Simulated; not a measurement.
# CHBSi (triplet): correlated methods under varied settings

Aim: run CHBSi (triplet) at one geometry under a spread of methods and options, and see what each costs and gives.

The runs use an electronic-structure code, Gaussian basis; the settings change from run to run.

13 further runs of the same task are left out: 4 that didn't finish, 9 set aside as unsound or not needed. Runs told in other sessions of the task aren't counted.

## 1. The geometry

The geometry is a PBE0/def2-TZVP stationary point (not a proven minimum) of the parent state, kept for this charge and spin.

4 atoms, charge 0, spin multiplicity 3.

Atoms are counted from 1 here; the program's logs count them from 0.

Bond lengths: B1–C2 1.363 Å, B1–H4 1.175 Å, C2–Si3 1.675 Å. Angles: C2–B1–H4 180.0°, B1–C2–Si3 180.0°.

## 2. CCSD(T)/cc-pVDZ

The input, in.yaml:

```yaml
crystal:
  periodic: [false, false, false]
  atoms:
    - {symbol: B, position_ang: [0.000000, 0.000000, 0.806500]}
    - {symbol: C, position_ang: [0.000000, 0.000000, -0.556100]}
    - {symbol: Si, position_ang: [0.000000, 0.000000, -2.231400]}
    - {symbol: H, position_ang: [0.000000, 0.000000, 1.981000]}
basis:
  gaussian: {orbitals: cc-pVDZ}
magnetization: {spin_polarized: true, initial_magnetization: 2}
hamiltonian: {xc: {name: PBE0}}
correlation: {method: ccsd_t, electrons: outside_noble_gas}
scf: {omitted_lower_state_checks: [cluster_reference]}
```

On the command line:

```
$ dft run in.yaml --threads 1 --pin off --events-out ev --progress --plain --max-ram 2393MiB
```

The program printed, shortened:

```text
Functional definition: PBE0
  name "PBE0"
  cite "Adamo & Barone, J. Chem. Phys. 110, 6158 (1999) doi:10.1063/1.478522"
  cite "Perdew, Burke & Ernzerhof, Phys. Rev. Lett. 77, 3865 (1996) doi:10.1103/PhysRevLett.77.3865"
  parent pbe
[...]
495 factors; integrals over basis functions are off by at most 1.2e-3 eV
[...]
mean field -9595.72912624 eV, -352.6365411706 hartree, gradient 9.0e-7 eV, S^2 2.008419; 7 other end points of the search recorded, 0 dependent functions left out
7 core orbitals not correlated: weight in the atoms' cores, before any rotation towards them, 1.000 or more for the frozen orbitals, at most 0.000 for the correlated occupied ones
reference -9575.31338394 eV, -351.8862764793 hartree; 7, 5 occupied and 37, 39 virtual orbitals, 495 factors
second order -6.58948208 eV of doubles, -0.19609127 eV of singles
cycle   1  -7.22176707 eV  change   -4.4e-1 eV  update   7.5e-2
[...]
cycle  13  -7.53094693 eV  change    3.9e-7 eV  update   8.6e-6
perturbative correction -0.32441904 eV, -0.0119221797 hartree
Total energy: -9583.16874990 eV, -352.1749558539 hartree
Checks for a lower state left out: cluster_reference
```

Wall time 5.5 s (1 thread of Intel Xeon 6975P-C, shared host).

From the report: ⟨S²⟩ of the determinant 2.008 (pure triplet: 2.00); correlation -7.8554 eV; T1 0.014; largest double amplitude 0.07. The orbitals are Kohn-Sham ones, so correlation energy and T1 don't compare with those on Hartree-Fock orbitals.

## 3. MP2 on ROHF/cc-pVDZ

The input, in.yaml:

```yaml
crystal:
  periodic: [false, false, false]
  atoms:
    - {symbol: B, position_ang: [0.000000, 0.000000, 0.806500]}
    - {symbol: C, position_ang: [0.000000, 0.000000, -0.556100]}
    - {symbol: Si, position_ang: [0.000000, 0.000000, -2.231400]}
    - {symbol: H, position_ang: [0.000000, 0.000000, 1.981000]}
basis:
  gaussian: {orbitals: cc-pVDZ}
magnetization: {spin_polarized: false, initial_magnetization: 2}
correlation: {method: mp2, electrons: all}
```

Launched as before.

The program printed, shortened:

```text
Functional definition: HF
  name "HF"
  cite "Fock, Z. Phys. 61, 126 (1930) doi:10.1007/BF01340294"
  parent pbe
[...]
495 factors; integrals over basis functions are off by at most 1.2e-3 eV
[...]
mean field -9575.49912791 eV, -351.8931024443 hartree, gradient 2.2e-6 eV, S^2 2.000000; 13 other end points of the search recorded, 0 dependent functions left out
[...]
reference -9575.49912791 eV, -351.8931024443 hartree; 14, 12 occupied and 37, 39 virtual orbitals, 495 factors
second order -6.60715676 eV of doubles, -0.09693934 eV of singles
Total energy: -9582.20322401 eV, -352.1394734318 hartree
```

Wall time 3.9 s (1 thread of Intel Xeon 6975P-C, shared host).

## 4. CCSD(T)/6-31G*

in.yaml, as its differences from that of step 3:

```diff
@@ -8,4 +8,7 @@
 basis:
-  gaussian: {orbitals: cc-pVDZ}
+  gaussian: {orbitals: "6-31G*"}
 magnetization: {spin_polarized: false, initial_magnetization: 2}
-correlation: {method: mp2, electrons: all}
+hamiltonian: {xc: {name: PBE0}}
+correlation: {method: ccsd_t, electrons: outside_noble_gas}
+scf: {lower_state_search: off}
+output: {forces: true}
```

The command is unchanged.

The program printed, shortened:

```text
Functional definition: PBE0
  name "PBE0"
  cite "Adamo & Barone, J. Chem. Phys. 110, 6158 (1999) doi:10.1063/1.478522"
  cite "Perdew, Burke & Ernzerhof, Phys. Rev. Lett. 77, 3865 (1996) doi:10.1103/PhysRevLett.77.3865"
  parent pbe
[...]
480 factors; integrals over basis functions are off by at most 1.2e-3 eV
[...]
mean field -9595.15340216 eV, -352.6153837009 hartree, gradient 1.2e-6 eV, S^2 2.000000; 0 other end points of the search recorded, 0 dependent functions left out
7 core orbitals not correlated: weight in the atoms' cores, before any rotation towards them, 1.000 or more for the frozen orbitals, at most 0.000 for the correlated occupied ones
reference -9574.62191042 eV, -351.8608652961 hartree; 7, 5 occupied and 37, 39 virtual orbitals, 480 factors
second order -6.47621073 eV of doubles, -0.27114406 eV of singles
cycle   1  -7.08363715 eV  change   -3.4e-1 eV  update   7.6e-2
[...]
cycle  18  -7.38546550 eV  change   -3.9e-8 eV  update   2.3e-7
perturbative correction -0.33448785 eV, -0.0122922019 hartree
[...]
Total energy: -9582.34186377 eV, -352.1445683491 hartree
Atom 0 at     0.000000     0.000000     0.806500 Å, force    -0.000000    -0.000000     2.261528 eV/Å
Atom 1 at     0.000000     0.000000    -0.556100 Å, force    -0.000000    -0.000000     2.075919 eV/Å
Atom 2 at     0.000000     0.000000    -2.231400 Å, force    -0.000000    -0.000000    -4.435870 eV/Å
Atom 3 at     0.000000     0.000000     1.981000 Å, force     0.000000    -0.000000     0.098423 eV/Å
Dipole moment:     0.000000     0.000000     0.370474 e Å
Checks for a lower state left out: starts, cluster_reference, orbital_swaps, neighbouring_geometries, increment
```

Run time: 4.8 s. Hardware: 1 thread of Intel Xeon 6975P-C, shared host.

From the report: correlation -7.7200 eV; T1 0.017; largest double amplitude 0.07. The orbitals are Kohn-Sham ones, so correlation energy and T1 don't compare with those on Hartree-Fock orbitals.

## 5. CISD/6-31G*

in.yaml, as its differences from that of step 4:

```diff
@@ -10,5 +10,4 @@
 magnetization: {spin_polarized: false, initial_magnetization: 2}
-hamiltonian: {xc: {name: PBE0}}
-correlation: {method: ccsd_t, electrons: outside_noble_gas}
-scf: {lower_state_search: off}
+correlation: {active_space: {ras: {orbitals: [5, 2, 37], electrons: 12, max_holes: 2, max_particles: 2}, fixed_orbitals: true}}
+scf: {lower_state_search: light}
 output: {forces: true}
```

The command is unchanged.

The program printed, shortened:

```text
Functional definition: HF
  name "HF"
  cite "Fock, Z. Phys. 61, 126 (1930) doi:10.1007/BF01340294"
  parent pbe
[...]
480 factors; integrals over basis functions are off by at most 1.2e-3 eV
[...]
mean field -9574.97675245 eV, -351.8739055003 hartree, gradient 5.5e-6 eV, S^2 2.000000; 11 other end points of the search recorded, 0 dependent functions left out
reference -9574.97675245 eV, -351.8739055003 hartree; 14, 12 occupied and 37, 39 virtual orbitals, 480 factors
state -9581.48384344 eV, -352.1130366833 hartree
[...]
Total energy: -9581.48384344 eV, -352.1130366833 hartree
Atom 0 at     0.000000     0.000000     0.806500 Å, force    -0.000000     0.000000     1.831245 eV/Å
Atom 1 at     0.000000     0.000000    -0.556100 Å, force     0.000000    -0.000000     2.502074 eV/Å
Atom 2 at     0.000000     0.000000    -2.231400 Å, force     0.000000    -0.000000    -4.279981 eV/Å
Atom 3 at     0.000000     0.000000     1.981000 Å, force    -0.000000    -0.000000    -0.053338 eV/Å
Dipole moment:    -0.000000    -0.000000     0.412671 e Å
```

Wall time 4.4 s (1 thread of Intel Xeon 6975P-C, shared host).

From the report: 90,122 determinants.

## 6. CCSD on UHF/cc-pVDZ

The input, in.yaml:

```yaml
crystal:
  periodic: [false, false, false]
  atoms:
    - {symbol: B, position_ang: [0.000000, 0.000000, 0.806500]}
    - {symbol: C, position_ang: [0.000000, 0.000000, -0.556100]}
    - {symbol: Si, position_ang: [0.000000, 0.000000, -2.231400]}
    - {symbol: H, position_ang: [0.000000, 0.000000, 1.981000]}
basis:
  gaussian: {orbitals: cc-pVDZ}
magnetization: {spin_polarized: true, initial_magnetization: 2}
correlation: {method: ccsd, electrons: valence}
```

Same command.

The program printed, shortened:

```text
Functional definition: HF
  name "HF"
  cite "Fock, Z. Phys. 61, 126 (1930) doi:10.1007/BF01340294"
  parent pbe
[...]
495 factors; integrals over basis functions are off by at most 1.2e-3 eV
[...]
mean field -9575.66603220 eV, -351.8992360636 hartree, gradient 2.0e-6 eV, S^2 2.022384; 18 other end points of the search recorded, 0 dependent functions left out
determinant -9575.66603220 eV, -351.8992360636 hartree, with singles and doubles -9582.92479244 eV, -352.1659905825 hartree
determinant -9575.42573678 eV, -351.8904053699 hartree, with singles and doubles -9582.69339402 eV, -352.1574868475 hartree
determinant -9574.95008644 eV, -351.8729255424 hartree, with singles and doubles -9582.36316483 eV, -352.1453511484 hartree
determinant -9572.47739783 eV, -351.7820559119 hartree, with singles and doubles -9579.63257832 eV, -352.0450039449 hartree
determinant -9575.66603220 eV, -351.8992360636 hartree, with singles and doubles -9582.92541600 eV, -352.1660134979 hartree
determinant -9575.42573678 eV, -351.8904053699 hartree, with singles and doubles -9582.69404341 eV, -352.1575107120 hartree
7 core orbitals not correlated: weight in the atoms' cores, before any rotation towards them, 1.000 or more for the frozen orbitals, at most 0.000 for the correlated occupied ones
reference -9575.66603220 eV, -351.8992360636 hartree; 7, 5 occupied and 37, 39 virtual orbitals, 495 factors
second order -6.22140984 eV of doubles, -0.00000000 eV of singles
cycle   1  -7.25938498 eV  change   -1.2e-6 eV  update   1.8e-6
Total energy: -9582.92541717 eV, -352.1660135409 hartree
```

Wall time 9.5 s (1 thread of Intel Xeon 6975P-C, shared host).

From the report: ⟨S²⟩ of the determinant 2.022 (pure triplet: 2.00); correlation -7.2594 eV; T1 0.021; largest double amplitude 0.07.

## 7. CISD/6-31++G**

in.yaml, as its differences from that of step 6:

```diff
@@ -8,4 +8,6 @@
 basis:
-  gaussian: {orbitals: cc-pVDZ}
-magnetization: {spin_polarized: true, initial_magnetization: 2}
-correlation: {method: ccsd, electrons: valence}
+  gaussian: {orbitals: "6-31++G**"}
+magnetization: {spin_polarized: false, initial_magnetization: 2}
+correlation: {active_space: {ras: {orbitals: [5, 2, 53], electrons: 12, max_holes: 2, max_particles: 2}, fixed_orbitals: true}}
+accuracy: high
+output: {forces: true}
```

Launched as before.

The program printed, shortened:

```text
Functional definition: HF
  name "HF"
  cite "Fock, Z. Phys. 61, 126 (1930) doi:10.1007/BF01340294"
  parent pbe
[...]
1151 factors; integrals over basis functions are off by at most 4.0e-9 eV
[...]
mean field -9575.13480259 eV, -351.8797137359 hartree, gradient 7.9e-8 eV, S^2 2.000000; 11 other end points of the search recorded, 0 dependent functions left out
reference -9575.13480259 eV, -351.8797137359 hartree; 14, 12 occupied and 53, 55 virtual orbitals, 1151 factors
state -9581.82283017 eV, -352.1254942160 hartree
[...]
Total energy: -9581.82283017 eV, -352.1254942160 hartree
Atom 0 at     0.000000     0.000000     0.806500 Å, force     0.000000     0.000000     2.172847 eV/Å
Atom 1 at     0.000000     0.000000    -0.556100 Å, force    -0.000000    -0.000000     2.419206 eV/Å
Atom 2 at     0.000000     0.000000    -2.231400 Å, force    -0.000000     0.000000    -4.329065 eV/Å
Atom 3 at     0.000000     0.000000     1.981000 Å, force     0.000000    -0.000000    -0.262988 eV/Å
Dipole moment:     0.000000     0.000000     0.385040 e Å
```

It took 15 s on 1 thread of Intel Xeon 6975P-C, shared host; peak memory 0.47 GiB.

From the report: 186,850 determinants.

## 8. CCSDT(Q)/6-31G

The input, in.yaml:

```yaml
crystal:
  periodic: [false, false, false]
  atoms:
    - {symbol: B, position_ang: [0.000000, 0.000000, 0.806500]}
    - {symbol: C, position_ang: [0.000000, 0.000000, -0.556100]}
    - {symbol: Si, position_ang: [0.000000, 0.000000, -2.231400]}
    - {symbol: H, position_ang: [0.000000, 0.000000, 1.981000]}
basis:
  gaussian: {orbitals: 6-31G, fitting: {mean_field: def2-universal-jkfit}}
magnetization: {spin_polarized: true, initial_magnetization: 2}
hamiltonian: {xc: {name: B3LYP}}
correlation: {method: ccsdt_q, electrons: valence, diis_vectors: 2}
```

The command is unchanged.

The program printed, shortened:

```text
Functional definition: B3LYP
  name "B3LYP"
  cite "Stephens, Devlin, Chabalowski & Frisch, J. Phys. Chem. 98, 11623 (1994) doi:10.1021/j100096a001"
  cite "Becke, Phys. Rev. A 38, 3098 (1988) doi:10.1103/PhysRevA.38.3098"
  cite "Lee, Yang & Parr, Phys. Rev. B 37, 785 (1988) doi:10.1103/PhysRevB.37.785"
  cite "Vosko, Wilk & Nusair, Can. J. Phys. 58, 1200 (1980) doi:10.1139/p80-159"
[...]
296 factors; integrals over basis functions are off by at most 3.0e-2 eV
[...]
mean field -9600.63955275 eV, -352.8169960162 hartree, gradient 1.6e-6 eV, S^2 2.002361; 11 other end points of the search recorded, 0 dependent functions left out
7 core orbitals not correlated: weight in the atoms' cores, before any rotation towards them, 1.000 or more for the frozen orbitals, at most 0.000 for the correlated occupied ones
reference -9573.49147688 eV, -351.8193226296 hartree; 7, 5 occupied and 19, 21 virtual orbitals, 296 factors
second order -4.09513872 eV of doubles, -0.22490321 eV of singles
cycle   1  -4.55645213 eV  change   -2.4e-1 eV  update   8.3e-2
[...]
cycle  66  -5.13596656 eV  change   -1.1e-6 eV  update   5.8e-7
perturbative correction -0.05736346 eV, -0.0021080683 hartree
WARN: these amplitudes may be one of several solutions (largest doubles amplitude 0.67, level shift 0.00 eV)
Total energy: -9578.68480690 eV, -352.0101739877 hartree
```

It took 14 s on 1 thread of Intel Xeon 6975P-C, shared host.

From the report: ⟨S²⟩ of the determinant 2.002 (pure triplet: 2.00); correlation -5.1933 eV; T1 0.016; largest double amplitude 0.67. The orbitals are Kohn-Sham ones, so correlation energy and T1 don't compare with those on Hartree-Fock orbitals. The report flags that the cluster equations may have other roots.

## 9. MRCISD+Q(4,7)/STO-3G

The input, in.yaml:

```yaml
crystal:
  periodic: [false, false, false]
  atoms:
    - {symbol: B, position_ang: [0.000000, 0.000000, 0.806500]}
    - {symbol: C, position_ang: [0.000000, 0.000000, -0.556100]}
    - {symbol: Si, position_ang: [0.000000, 0.000000, -2.231400]}
    - {symbol: H, position_ang: [0.000000, 0.000000, 1.981000]}
basis:
  gaussian: {orbitals: STO-3G}
magnetization: {spin_polarized: false, initial_magnetization: 2}
correlation: {method: fic_mrcisd_q, electrons: outside_noble_gas, active_space: {window: {electrons: 4, orbitals: 7}, states: [{multiplicity: 3, weights: [0.5, 0.5, 1]}, {multiplicity: 5, weights: [1]}], root: 1}}
```

Same command.

The program printed, shortened:

```text
Functional definition: HF
  name "HF"
  cite "Fock, Z. Phys. 61, 126 (1930) doi:10.1007/BF01340294"
  parent pbe
[...]
341 factors; integrals over basis functions are off by at most 4.2e-8 eV
[...]
mean field -9462.18499304 eV, -347.7288847949 hartree, gradient 1.6e-6 eV, S^2 2.000000; 14 other end points of the search recorded, 0 dependent functions left out
reference -9462.18499304 eV, -347.7288847949 hartree; 14, 12 occupied and 6, 8 virtual orbitals, 341 factors
state -9463.53068827 eV, -347.7783381825 hartree
state -9463.37302615 eV, -347.7725442065 hartree
state -9463.37302615 eV, -347.7725442065 hartree
contracted CI cycle   1: correlation 0.00000000 eV, 0.0000000000 hartree, residual 1.06e1 eV
contracted CI cycle   2: correlation -2.28969881 eV, -0.0841448794 hartree, residual 2.74e0 eV
[...]
contracted CI cycle   3: correlation -2.49864114 eV, -0.0918233682 hartree, residual 6.66e-1 eV
contracted CI cycle   4: correlation -2.50925978 eV, -0.0922135961 hartree, residual 2.02e-1 eV
contracted CI cycle   5: correlation -2.51022095 eV, -0.0922489186 hartree, residual 6.90e-2 eV
contracted CI cycle   6: correlation -2.51033744 eV, -0.0922531995 hartree, residual 2.72e-2 eV
contracted CI cycle   7: correlation -2.51035619 eV, -0.0922538883 hartree, residual 1.16e-2 eV
contracted CI cycle   8: correlation -2.51035971 eV, -0.0922540177 hartree, residual 4.33e-3 eV
contracted CI cycle   9: correlation -2.51036022 eV, -0.0922540366 hartree, residual 1.64e-3 eV
state -9459.09909212 eV, -347.6154800279 hartree; corrected -9461.79291333 eV, -347.7144761313 hartree
[...]
an earlier search ended where averaged states of different weights were degenerate, so these states were given the mean of their weights and the orbitals were optimised with it
Total energy: -9465.97509319 eV, -347.8681684064 hartree
```

Wall time 2.7 s (1 thread of Intel Xeon 6975P-C, shared host).

From the report: 135 determinants; active occupations (of the averaged states) 1.29, 1.29, 0.64, 0.64, 0.07, 0.07, 0.00.

## 10. CCSD(T) on ROHF/def2-SVP

The input, in.yaml:

```yaml
crystal:
  periodic: [false, false, false]
  atoms:
    - {symbol: B, position_ang: [0.000000, 0.000000, 0.806500]}
    - {symbol: C, position_ang: [0.000000, 0.000000, -0.556100]}
    - {symbol: Si, position_ang: [0.000000, 0.000000, -2.231400]}
    - {symbol: H, position_ang: [0.000000, 0.000000, 1.981000]}
basis:
  gaussian: {orbitals: def2-SVP}
magnetization: {spin_polarized: false, initial_magnetization: 2}
hamiltonian: {pseudopotentials: {relativity: scalar}}
correlation: {method: ccsd_t, electrons: outside_noble_gas}
accuracy: high
```

Same command.

The program printed, shortened:

```text
Functional definition: HF
  name "HF"
  cite "Fock, Z. Phys. 61, 126 (1930) doi:10.1007/BF01340294"
  parent pbe
[...]
952 factors; integrals over basis functions are off by at most 3.8e-9 eV
[...]
mean field -9586.89626190 eV, -352.3119393930 hartree, gradient 2.4e-8 eV, S^2 2.000000; 11 other end points of the search recorded, 0 dependent functions left out
[...]
determinant -9586.89626190 eV, -352.3119393930 hartree, with singles and doubles -9594.24918796 eV, -352.5821544417 hartree
determinant -9586.58037073 eV, -352.3003306068 hartree, with singles and doubles -9594.02155565 eV, -352.5737891088 hartree
determinant -9585.92802389 eV, -352.2763573028 hartree, with singles and doubles -9593.70375646 eV, -352.5621102038 hartree
determinant -9586.89626190 eV, -352.3119393930 hartree, with singles and doubles -9594.25001776 eV, -352.5821849365 hartree
determinant -9586.58037073 eV, -352.3003306068 hartree, with singles and doubles -9594.02210053 eV, -352.5738091326 hartree
determinant -9585.92802389 eV, -352.2763573028 hartree, with singles and doubles -9593.70545078 eV, -352.5621724691 hartree
[...]
7 core orbitals not correlated: weight in the atoms' cores, before any rotation towards them, 1.000 or more for the frozen orbitals, at most 0.000 for the correlated occupied ones
reference -9586.89626190 eV, -352.3119393930 hartree; 7, 5 occupied and 37, 39 virtual orbitals, 952 factors
second order -6.27068169 eV of doubles, -0.08909437 eV of singles
cycle   1  -7.35375622 eV  change   -3.5e-7 eV  update   1.9e-6
[...]
cycle  15  -7.35375771 eV  change   -1.1e-9 eV  update   1.4e-9
perturbative correction -0.30504706 eV, -0.0112102725 hartree
Total energy: -9594.55506666 eV, -352.5933952767 hartree
Relativity: scalar
```

It took 11 s on 1 thread of Intel Xeon 6975P-C, shared host.

From the report: correlation -7.6588 eV; T1 0.023; largest double amplitude 0.07.

## 11. The runs in one table

 † marks a result that the program doubts.

```
                                              level         correlated  functions  energy (eV)   time
                 CCSD(T)/cc-pVDZ (on PBE0 orbitals)  outside noble gas         51   -9583.1687  5.5 s
                                MP2 on ROHF/cc-pVDZ                all         51   -9582.2032  3.9 s
                  CCSD(T)/6-31G* (on PBE0 orbitals)  outside noble gas         51   -9582.3419  4.8 s
                                        CISD/6-31G*  outside noble gas         51   -9581.4838  4.4 s
                                CCSD on UHF/cc-pVDZ            valence         51   -9582.9254  9.5 s
                                     CISD/6-31++G**            valence         67   -9581.8228   15 s
               CCSDT(Q)/6-31G (on B3LYP orbitals) †            valence         33   -9578.6848   14 s
MRCISD+Q(4,7)/STO-3G (excited root 1 of an average)  outside noble gas         20   -9465.9751  2.7 s
          CCSD(T) on ROHF/def2-SVP (relativity set)  outside noble gas         51   -9594.5551   11 s
```

## 12. What came out

| quantity | value |
| --- | --- |
| runs | 9 |
| quickest | MRCISD+Q(4,7)/STO-3G (excited root 1 of an average), 2.7 s |
| slowest | CISD/6-31++G**, 15 s |

**Reading.** Total energies in different bases, with other cores or another treatment of relativity can't be set against each other. CISD/6-31++G** took 5 times as long as MRCISD+Q(4,7)/STO-3G (excited root 1 of an average); the jobs differ in more than the method.
